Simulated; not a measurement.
**CHSi (doublet): correlated methods under varied settings at distance Si1–C2 = 3.157 Å**

Aim: run CHSi (doublet) at one geometry under a spread of methods and options, and see what each costs and gives.

Program: an electronic-structure code, Gaussian basis. Level of theory: the settings change from run to run. These are calculated values, not measurements.

33 further runs of the same task are left out: 8 for a known fault of the program, 23 that didn't finish, 2 set aside as unsound or not needed.

## 1. The system

The geometry derives from a PBE0/def2-TZVP stationary point (not a proven minimum). One bond is set to the value named and the two fragments are kept rigid.

3 atoms, charge 0, spin multiplicity 2.

Atoms are counted from 1 here; the program's logs count them from 0.

Bond lengths: Si1–H3 1.500 Å.

## 2. MRCISD+Q(5,4)/6-31G

in.yaml

```yaml
crystal:
  periodic: [false, false, false]
  atoms:
    - {symbol: Si, position_ang: [0.000000, 0.000000, 0.552489]}
    - {symbol: C, position_ang: [0.000000, 0.000000, -2.604511]}
    - {symbol: H, position_ang: [0.000000, 0.000000, 2.052022]}
basis:
  gaussian: {orbitals: 6-31G}
magnetization: {spin_polarized: false, initial_magnetization: 1}
correlation: {method: fic_mrcisd_q, electrons: outside_noble_gas, active_space: {window: {electrons: 5, orbitals: 4}}}
scf: {lower_state_search: off}
```

Run with:

```bash
$ dft run in.yaml --threads 1 --pin off --events-out ev --progress --plain --max-ram 2393MiB
```

Output, shortened:

```text
Functional definition: HF
  name "HF"
  cite "Fock, Z. Phys. 61, 126 (1930) doi:10.1007/BF01340294"
  parent pbe
[...]
299 factors; integrals over basis functions are off by at most 2.0e-4 eV
[...]
mean field -8896.36312480 eV, -326.9353146650 hartree, gradient 5.8e-6 eV, S^2 0.750000; 0 other end points of the search recorded, 0 dependent functions left out
reference -8896.36312480 eV, -326.9353146650 hartree; 11, 10 occupied and 13, 14 virtual orbitals, 299 factors
state -8900.01767484 eV, -327.0696169019 hartree
contracted CI cycle   1: correlation 0.00000000 eV, 0.0000000000 hartree, residual 9.12e0 eV
contracted CI cycle   2: correlation -2.11278161 eV, -0.0776432921 hartree, residual 1.81e0 eV
contracted CI cycle   3: correlation -2.21155921 eV, -0.0812733019 hartree, residual 6.59e-1 eV
contracted CI cycle   4: correlation -2.22418830 eV, -0.0817374123 hartree, residual 3.06e-1 eV
contracted CI cycle   5: correlation -2.22714325 eV, -0.0818460049 hartree, residual 1.55e-1 eV
contracted CI cycle   6: correlation -2.22801578 eV, -0.0818780698 hartree, residual 8.89e-2 eV
contracted CI cycle   7: correlation -2.22829225 eV, -0.0818882296 hartree, residual 5.06e-2 eV
contracted CI cycle   8: correlation -2.22838469 eV, -0.0818916268 hartree, residual 3.12e-2 eV
contracted CI cycle   9: correlation -2.22841695 eV, -0.0818928123 hartree, residual 1.66e-2 eV
contracted CI cycle  10: correlation -2.22842562 eV, -0.0818931311 hartree, residual 7.78e-3 eV
contracted CI cycle  11: correlation -2.22842740 eV, -0.0818931964 hartree, residual 3.66e-3 eV
contracted CI cycle  12: correlation -2.22842786 eV, -0.0818932133 hartree, residual 2.16e-3 eV
contracted CI cycle  13: correlation -2.22842804 eV, -0.0818932200 hartree, residual 1.38e-3 eV
state -8900.01767484 eV, -327.0696169019 hartree; corrected -8902.42035186 eV, -327.1579136536 hartree
Total energy: -8902.42035186 eV, -327.1579136536 hartree
Checks for a lower state left out: stability, starts, cluster_reference, orbital_swaps, neighbouring_geometries, increment
```

Wall time 0.55 s (1 thread of Arm Neoverse V1, shared host).

From the report: 6 determinants; active occupations 2.00, 1.14, 1.00, 0.86.

## 3. CCSDT on UHF/6-31G

in.yaml

```yaml
crystal:
  periodic: [false, false, false]
  atoms:
    - {symbol: Si, position_ang: [0.000000, 0.000000, 0.552489]}
    - {symbol: C, position_ang: [0.000000, 0.000000, -2.604511]}
    - {symbol: H, position_ang: [0.000000, 0.000000, 2.052022]}
basis:
  gaussian: {orbitals: 6-31G, fitting: {mean_field: def2-universal-jkfit}}
magnetization: {spin_polarized: true, initial_magnetization: 1}
correlation: {method: ccsdt, electrons: valence}
```

Launched as before.

Output, shortened:

```text
Functional definition: HF
  name "HF"
  cite "Fock, Z. Phys. 61, 126 (1930) doi:10.1007/BF01340294"
  parent pbe
[...]
221 factors; integrals over basis functions are off by at most 8.3e-2 eV
[...]
mean field -8900.06486071 eV, -327.0713509504 hartree, gradient 2.2e-6 eV, S^2 1.752689; 41 other end points of the search recorded, 0 dependent functions left out
determinant -8900.06486071 eV, -327.0713509504 hartree, with singles and doubles -8902.33890243 eV, -327.1549204422 hartree
determinant -8899.78200370 eV, -327.0609561470 hartree, with singles and doubles -8902.05891223 eV, -327.1446309921 hartree
determinant -8899.75384740 eV, -327.0599214222 hartree, with singles and doubles -8902.03053614 eV, -327.1435881901 hartree
determinant -8899.37625676 eV, -327.0460452219 hartree, with singles and doubles -8901.35707742 eV, -327.1188390388 hartree
[...]
determinant -8899.78200370 eV, -327.0609561470 hartree, with singles and doubles -8902.06049636 eV, -327.1446892081 hartree
determinant -8899.75384740 eV, -327.0599214222 hartree, with singles and doubles -8902.03082666 eV, -327.1435988665 hartree
determinant -8899.22271334 eV, -327.0404026054 hartree, with singles and doubles -8902.15821454 eV, -327.1482802850 hartree
determinant -8899.19029631 eV, -327.0392113015 hartree, with singles and doubles -8902.13837304 eV, -327.1475511233 hartree
6 core orbitals not correlated: weight in the atoms' cores, before any rotation towards them, 1.000 or more for the frozen orbitals, at most 0.000 for the correlated occupied ones
reference -8900.06486071 eV, -327.0713509504 hartree; 5, 4 occupied and 13, 14 virtual orbitals, 221 factors
second order -1.49367943 eV of doubles, -0.00000000 eV of singles
cycle   1  -1.95982026 eV  change   -4.7e-1 eV  update   6.8e-2
[...]
cycle  83  -2.33689093 eV  change   -4.8e-7 eV  update   1.9e-7
Total energy: -8902.40175163 eV, -327.1572301079 hartree
```

Wall time 6.5 s (1 thread of Arm Neoverse V1, shared host).

From the report: ⟨S²⟩ of the determinant 1.753 (pure doublet: 0.75); correlation -2.3369 eV; T1 0.024; largest double amplitude 0.36. The determinant is far from a pure spin state, so its energy mixes those of several spin states (harmless only where they are near-degenerate, as at dissociation).

## 4. NEVPT2(9,6)/6-31G

in.yaml

```yaml
crystal:
  periodic: [false, false, false]
  atoms:
    - {symbol: Si, position_ang: [0.000000, 0.000000, 0.552489]}
    - {symbol: C, position_ang: [0.000000, 0.000000, -2.604511]}
    - {symbol: H, position_ang: [0.000000, 0.000000, 2.052022]}
basis:
  gaussian: {orbitals: 6-31G}
magnetization: {spin_polarized: false, initial_magnetization: 1}
correlation: {method: sc_nevpt2, electrons: outside_noble_gas, active_space: {window: {electrons: 9, orbitals: 6}}}
scf: {lower_state_search: full}
```

The command is unchanged.

Output, shortened:

```text
Functional definition: HF
  name "HF"
  cite "Fock, Z. Phys. 61, 126 (1930) doi:10.1007/BF01340294"
  parent pbe
[...]
299 factors; integrals over basis functions are off by at most 2.0e-4 eV
[...]
mean field -8897.65488844 eV, -326.9827861030 hartree, gradient 1.4e-6 eV, S^2 0.750000; 23 other end points of the search recorded, 0 dependent functions left out
reference -8897.65488844 eV, -326.9827861030 hartree; 11, 10 occupied and 13, 14 virtual orbitals, 299 factors
state -8900.01863864 eV, -327.0696523205 hartree
state -8900.01863864 eV, -327.0696523205 hartree; corrected -8901.27293945 eV, -327.1157470254 hartree
state -8898.14169772 eV, -327.0006760140 hartree
state -8898.14169772 eV, -327.0006760140 hartree; corrected -8899.36571822 eV, -327.0456579378 hartree
state -8900.01863864 eV, -327.0696523205 hartree; corrected -8901.27293945 eV, -327.1157470254 hartree
state -8897.99020063 eV, -326.9951085988 hartree
state -8897.99020063 eV, -326.9951085988 hartree; corrected -8899.32045835 eV, -327.0439946685 hartree
state -8900.01863864 eV, -327.0696523205 hartree; corrected -8901.27293945 eV, -327.1157470254 hartree
the orbitals are reached from a further start. From the first start the search ends at -8898.14168896 eV, -327.0006756924 hartree
Total energy: -8901.27293945 eV, -327.1157470254 hartree
```

Wall time 2.3 s (1 thread of Arm Neoverse V1, shared host).

From the report: 17 determinants; active occupations 2.00, 2.00, 2.00, 1.14, 1.00, 0.86.

## 5. HF/def2-mTZVP

in.yaml

```yaml
crystal:
  periodic: [false, false, false]
  atoms:
    - {symbol: Si, position_ang: [0.000000, 0.000000, 0.552489]}
    - {symbol: C, position_ang: [0.000000, 0.000000, -2.604511]}
    - {symbol: H, position_ang: [0.000000, 0.000000, 2.052022]}
basis:
  gaussian: {orbitals: def2-mTZVP}
magnetization: {spin_polarized: true, initial_magnetization: 1}
hamiltonian: {xc: hf}
scf: {lower_state_search: light}
output: {orbitals: {seedname: orbitals}}
```

The command is unchanged.

Output, shortened:

```text
Functional definition: HF
  name "HF"
  cite "Fock, Z. Phys. 61, 126 (1930) doi:10.1007/BF01340294"
  parent pbe
[...]
391 factors; integrals over basis functions are off by at most 7.9e-4 eV
[...]
mean field -8901.37949245 eV, -327.1196627759 hartree, gradient 6.5e-6 eV, S^2 1.764868; 21 other end points of the search recorded, 0 dependent functions left out
reference -8901.37949245 eV, -327.1196627759 hartree; 11, 10 occupied and 33, 34 virtual orbitals, 391 factors
Total energy: -8901.37949245 eV, -327.1196627759 hartree
```

Run time: 2.9 s. Hardware: 1 thread of Arm Neoverse V1, shared host.

From the report: ⟨S²⟩ of the determinant 1.765 (pure doublet: 0.75). The determinant is far from a pure spin state, so its energy mixes those of several spin states (harmless only where they are near-degenerate, as at dissociation).

## 6. CCSDT on UHF/def2-mTZVP

in.yaml: that of step 5 with these lines changed.

```diff
@@ -9,4 +9,3 @@
 magnetization: {spin_polarized: true, initial_magnetization: 1}
-hamiltonian: {xc: hf}
-scf: {lower_state_search: light}
-output: {orbitals: {seedname: orbitals}}
+correlation: {method: ccsdt, electrons: outside_noble_gas}
+scf: {lower_state_search: full}
```

The command is unchanged.

Output, shortened:

```text
Functional definition: HF
  name "HF"
  cite "Fock, Z. Phys. 61, 126 (1930) doi:10.1007/BF01340294"
  parent pbe
[...]
677 factors; integrals over basis functions are off by at most 1.8e-7 eV
[...]
mean field -8901.37953312 eV, -327.1196642703 hartree, gradient 3.1e-6 eV, S^2 1.764868; 45 other end points of the search recorded, 0 dependent functions left out
determinant -8901.37953312 eV, -327.1196642703 hartree, with singles and doubles -8905.42101996 eV, -327.2681861722 hartree
determinant -8901.10927505 eV, -327.1097324696 hartree, with singles and doubles -8905.18033383 eV, -327.2593411202 hartree
determinant -8901.10913314 eV, -327.1097272546 hartree, with singles and doubles -8905.18228777 eV, -327.2594129261 hartree
determinant -8901.07936955 eV, -327.1086334627 hartree, with singles and doubles -8905.15482653 eV, -327.2584037444 hartree
[...]
determinant -8901.37953312 eV, -327.1196642703 hartree, with singles and doubles -8905.42163408 eV, -327.2682087409 hartree
determinant -8901.10927505 eV, -327.1097324696 hartree, with singles and doubles -8905.18187423 eV, -327.2593977290 hartree
determinant -8901.10913314 eV, -327.1097272546 hartree, with singles and doubles -8905.18226574 eV, -327.2594121167 hartree
determinant -8901.07936955 eV, -327.1086334627 hartree, with singles and doubles -8905.15457502 eV, -327.2583945014 hartree
6 core orbitals not correlated: weight in the atoms' cores, before any rotation towards them, 1.000 or more for the frozen orbitals, at most 0.000 for the correlated occupied ones
reference -8901.37953312 eV, -327.1196642703 hartree; 5, 4 occupied and 33, 34 virtual orbitals, 677 factors
second order -2.98648956 eV of doubles, -0.00000000 eV of singles
cycle   1  -3.67538125 eV  change   -6.9e-1 eV  update   7.5e-2
[...]
cycle  99  -4.16123582 eV  change   -2.9e-7 eV  update   3.6e-7
Total energy: -8905.54076894 eV, -327.2725868662 hartree
```

Wall time 53 s (1 thread of Arm Neoverse V1, shared host).

From the report: ⟨S²⟩ of the determinant 1.765 (pure doublet: 0.75); correlation -4.1612 eV; T1 0.019; largest double amplitude 0.16. The determinant is far from a pure spin state, so its energy mixes those of several spin states (harmless only where they are near-degenerate, as at dissociation).

## 7. CCSDT(Q) on ROHF/6-31G

in.yaml

```yaml
crystal:
  periodic: [false, false, false]
  atoms:
    - {symbol: Si, position_ang: [0.000000, 0.000000, 0.552489]}
    - {symbol: C, position_ang: [0.000000, 0.000000, -2.604511]}
    - {symbol: H, position_ang: [0.000000, 0.000000, 2.052022]}
basis:
  gaussian: {orbitals: 6-31G}
magnetization: {spin_polarized: false, initial_magnetization: 1}
hamiltonian: {pseudopotentials: {relativity: none}}
correlation: {method: ccsdt_q, electrons: all, diis_vectors: 4}
```

Same command.

Output, shortened:

```text
Functional definition: HF
  name "HF"
  cite "Fock, Z. Phys. 61, 126 (1930) doi:10.1007/BF01340294"
  parent pbe
[...]
497 factors; integrals over basis functions are off by at most 7.6e-8 eV
[...]
mean field -8897.65495233 eV, -326.9827884509 hartree, gradient 2.9e-6 eV, S^2 0.750000; 24 other end points of the search recorded, 0 dependent functions left out
[...]
determinant -8897.65495233 eV, -326.9827884509 hartree, with singles and doubles -8900.74554098 eV, -327.0963654891 hartree
determinant -8897.55195688 eV, -326.9790034382 hartree, with singles and doubles -8900.60609220 eV, -327.0912408410 hartree
determinant -8897.13790195 eV, -326.9637871999 hartree, with singles and doubles -8900.22174723 eV, -327.0771164239 hartree
determinant -8896.36315027 eV, -326.9353156009 hartree, with singles and doubles -8901.50835271 eV, -327.1243983031 hartree
[...]
determinant -8896.36315027 eV, -326.9353156009 hartree, with singles and doubles -8902.42052885 eV, -327.1579201577 hartree
determinant -8896.07981832 eV, -326.9249033437 hartree, with singles and doubles -8902.13284735 eV, -327.1473480579 hartree
determinant -8896.04226278 eV, -326.9235232032 hartree, with singles and doubles -8901.47649805 eV, -327.1232276658 hartree
determinant -8896.04226278 eV, -326.9235232032 hartree, with singles and doubles -8902.41931269 eV, -327.1578754649 hartree
unrestricted determinant -8900.06549838 eV, -327.0713743844 hartree, S^2 1.7527
reference -8896.36315027 eV, -326.9353156009 hartree; 11, 10 occupied and 13, 14 virtual orbitals, 497 factors
second order -3.93477470 eV of doubles, -0.02116245 eV of singles
cycle   1  -6.05737590 eV  change    2.7e-6 eV  update   2.4e-2
[...]
cycle 134  -6.15931689 eV  change   -3.1e-7 eV  update   3.0e-7
perturbative correction -0.01243644 eV, -0.0004570307 hartree
WARN: these amplitudes may be one of several solutions (largest doubles amplitude 0.70, level shift 6.24 eV)
Total energy: -8902.53490360 eV, -327.1621233524 hartree
```

Wall time 72 s (1 thread of Arm Neoverse V1, shared host); peak memory 0.59 GiB.

From the report: correlation -6.1718 eV; T1 0.067; largest double amplitude 0.70. The report flags that the cluster equations may have other roots.

## 8. All runs side by side

Where basis and cores are those of an earlier FCI/6-31G run (-8902.4103 eV), and the state is the same kind, the miss against it is given. † marks a result that the program doubts.

| level | correlated | functions | energy (eV) | from FCI (meV) | time |
| --- | --- | --- | --- | --- | --- |
| MRCISD+Q(5,4)/6-31G | outside noble gas | 24 | -8902.4204 | -10.0 | 0.55 s |
| CCSDT on UHF/6-31G | valence | 24 | -8902.4018 | 8.6 | 6.5 s |
| NEVPT2(9,6)/6-31G | outside noble gas | 24 | -8901.2729 | 1137.4 | 2.3 s |
| HF/def2-mTZVP |  | 44 | -8901.3795 |  | 2.9 s |
| CCSDT on UHF/def2-mTZVP | outside noble gas | 44 | -8905.5408 |  | 53 s |
| CCSDT(Q) on ROHF/6-31G † | all | 24 | -8902.5349 |  | 72 s |

## 9. Summary of results

| quantity | value |
| --- | --- |
| runs | 6 |
| quickest | MRCISD+Q(5,4)/6-31G, 0.55 s |
| slowest | CCSDT(Q) on ROHF/6-31G †, 72 s |

Total energies in different bases, with other cores or another treatment of relativity can't be set against each other. CCSDT(Q) on ROHF/6-31G † took 130 times as long as MRCISD+Q(5,4)/6-31G; the jobs differ in more than the method. Among the correlated runs with a miss given, it spans -10 to +1137 meV.
